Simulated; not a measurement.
In PBE+D3(BJ) in a plane-wave PAW code, Re in the hcp (Mg type) structure (P6_3/mmc) relaxes to a = 2.757 Å, c = 4.454 Å. Re has 12 nearest neighbours from 2.74 Å (anticuboctahedral).

Electronic character: metallic (no gap).

Measured, for comparison: V (Å³/atom) 14.62 [static lattice; 0 K; as given in K. Lejaeghere, V. Van Speybroeck, G. Van Oost et al., Critical reviews in solid state and materials sciences (2013), arXiv:1204.2733] against 14.66. The calculation is for a static lattice.

The cell was relaxed with PBE+D3(BJ) under the symmetry of its start. The run is not spin-polarised. The pairwise dispersion correction was not fitted to metals. Axis ratios of metals converge slowly with the k-mesh, so a and c are less sure than the volume. Spin–orbit coupling is left out wherever it is not named.

Potentials: the later of the program's two PAW sets.
